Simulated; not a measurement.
Rock-salt NaBr, treated with r²SCAN0 (plane waves, PAW).

Settings: plane-wave cutoff 520 eV, 8×8×8 k mesh, Fermi–Dirac smearing 0.01 eV, scalar-relativistic PAW data made under PBE.

The direct gap at Γ against volume; x = 100 ln(V/26.162 Å³). One gap is withheld.

```
V (Å³/atom)      x  gap (eV)
-----------  -----  --------
24.775       -5.45     6.773
25.427       -2.85     6.675
26.162        0.00     6.573
26.731        2.15     6.498
27.383        4.56         ?
```

Q: Fit a straight line to the rows shown, give the volume deformation potential and predict the withheld gap.

A: Means of the 4 rows: x̄ = -1.538, ȳ = 6.6298 eV. Σ(x − x̄)(y − ȳ) = -1.1929 and Σ(x − x̄)² = 32.992, so the slope is -0.0362 eV per unit of x, and dE_g/d ln V = -3.6 eV. At x = 4.56: 6.6298 + (-0.0362) × (4.56 − (-1.538)) = 6.409 eV. The run gives 6.418 eV, 0.009 eV above the line, as the curve bends the same way over all rows.

Measured, for comparison: band gap 7.1 eV (temperature not stated, no zero-point or thermal correction; as tabulated in Aguado et al. (1998), arXiv:cond-mat/9809176).

Spin–orbit coupling is not included.
